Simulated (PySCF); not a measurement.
**CISD/STO-3G run of CH4O (methanol)**

Aim: the vertical ionisation energy of CH4O (methanol) at CISD/STO-3G, from 2 runs. The job is set up through a Python script.

The calculation is run with PySCF 2.14.0.

6 further runs of the same task are left out: 6 set aside as unsound or not needed.

**What was measured.**

From NIST CCCBDB, for the gas: vertical ionisation energy 10.96 eV.

How close the calculation comes is told below.

## 1. Starting point

The species is CH4O (6 atoms), meant as a singlet with charge 0. As SMILES, `CO`. Geometry: relaxed at PBE0-D4/def2-TZVP.

Bond lengths: C1–O2 1.409 Å, C1–H3 1.090 Å, C1–H4 1.097 Å, C1–H5 1.097 Å, O2–H6 0.959 Å. Angles: C1–O2–H6 108.5°, O2–C1–H3 107.0°, O2–C1–H4 112.4°, O2–C1–H5 112.4°, H3–C1–H4 108.1°, H3–C1–H5 108.1°, H4–C1–H5 108.6°.

## 2. The energy at CISD/STO-3G

Contents of start.xyz:

```xyz
6

C     -0.088400    -0.207400    -0.275700
O     -0.165000     0.316500     1.030100
H     -0.864700    -0.968400    -0.360900
H      0.878800    -0.683600    -0.479200
H     -0.272700     0.554400    -1.043400
H      0.512100     0.988500     1.129100
```

Contents of run.py:

```python
from pyscf import gto, scf, ci

system = gto.M(
    atom='start.xyz',
    verbose=3,
    basis='sto-3g',
    max_memory=1860,
    spin=0,
)

calc0 = scf.RHF(system)
calc0.conv_tol = 1e-10
calc0.kernel()
if not calc0.converged:
    calc0 = calc0.newton().run(calc0.mo_coeff, calc0.mo_occ)

cisd = ci.CISD(calc0, frozen=2)
cisd.kernel()
etot = cisd.e_tot
print('E(%s) = %.9f' % ('CISD', etot))
```

Launch:

```console
$ OMP_NUM_THREADS=1 python run.py
```

Standard output:

```text
converged SCF energy = -113.546797110374
E(RCISD) = -113.6589708873093  E_corr = -0.1121737769350939
E(CISD) = -113.658970887
```

Run time: 0.66 s. Hardware: 1 thread of Arm Neoverse V1, shared host; peak memory 0.1 GiB.

## 3. The doublet cation, same level

Contents of input.py:

```python
from pyscf import gto, ci

system = gto.Mole()
system.atom = '''
C   -0.088400  -0.207400  -0.275700
O   -0.165000   0.316500   1.030100
H   -0.864700  -0.968400  -0.360900
H    0.878800  -0.683600  -0.479200
H   -0.272700   0.554400  -1.043400
H    0.512100   0.988500   1.129100
'''
system.basis = 'sto-3g'
system.verbose = 4
system.max_memory = 1860
system.charge = 1
system.spin = 1
system.build()

myscf = system.UHF()
myscf.conv_tol = 1e-10
myscf.kernel()
if not myscf.converged:
    myscf = myscf.newton().run(myscf.mo_coeff, myscf.mo_occ)

cisd = ci.CISD(myscf, frozen=2)
cisd.kernel()
energy = cisd.e_tot
print(f'total energy: {energy:.8f} hartree')
```

Launch:

```console
$ OMP_NUM_THREADS=1 python input.py
```

Standard output:

```text
PySCF version 2.14.0

[... 90 lines left out ...]
converged SCF energy = -113.278508598212  <S^2> = 0.75729867  2S+1 = 2.0072854
[... 1 line left out ...]
******** <class 'pyscf.ci.ucisd.UCISD'> ********
CISD nocc = (np.int64(7), np.int64(6)), nmo = (12, 12)
frozen orbitals 2
max_cycle = 50
direct = 0
conv_tol = 1e-09
max_cycle = 50
max_space = 12
lindep = 0
nroots = 1
Init t2, MP2 energy = -0.0791077637212026
UCISD converged
E(UCISD) = -113.3834322506197  E_corr = -0.104923652407745
total energy: -113.38343225 hartree
```

It took 0.83 s on 1 thread of Arm Neoverse V1, shared host; peak memory 0.12 GiB.

## 4. Outcome

Level: CISD/STO-3G, 2 core orbitals frozen.

| quantity | value |
| --- | --- |
| singlet CH4O: total energy | -113.65897 Eh |
| singlet CH4O: dipole moment (Hartree–Fock density) | 1.48 D |
| singlet CH4O: HOMO energy (Hartree–Fock orbitals) | -9.68 eV |
| singlet CH4O: LUMO energy (Hartree–Fock orbitals) | 16.04 eV |
| singlet CH4O: HOMO–LUMO gap (Hartree–Fock orbitals) | 25.72 eV |
| singlet CH4O: correlation energy (2 core orbitals frozen) | -112.2 mEh |
| doublet cation: total energy | -113.38343 Eh |
| doublet cation: HOMO energy (Hartree–Fock orbitals) (highest over α and β) | -21.82 eV |
| doublet cation: LUMO energy (Hartree–Fock orbitals) (lowest over α and β) | -4.78 eV |
| doublet cation: correlation energy (2 core orbitals frozen) | -104.9 mEh |
| doublet cation: ⟨S²⟩ of the reference determinant | 0.757 |
| vertical ionisation energy (to the doublet cation) | 7.498 eV |

What this shows: The vertical ionisation energy comes to 7.50 eV (723 kJ/mol). The measured vertical value is 10.96 eV (NIST CCCBDB): this level is 3.46 eV (32 %) too low. In a minimal basis such a difference can be off by several eV, whatever the method. Mulliken charges (singlet CH4O) of the mean-field density run from -0.31 on O2 to +0.19 on H6. Mulliken charges (doublet cation) of the mean-field density run from -0.08 on C1 to +0.42 on H6; they depend strongly on the basis.
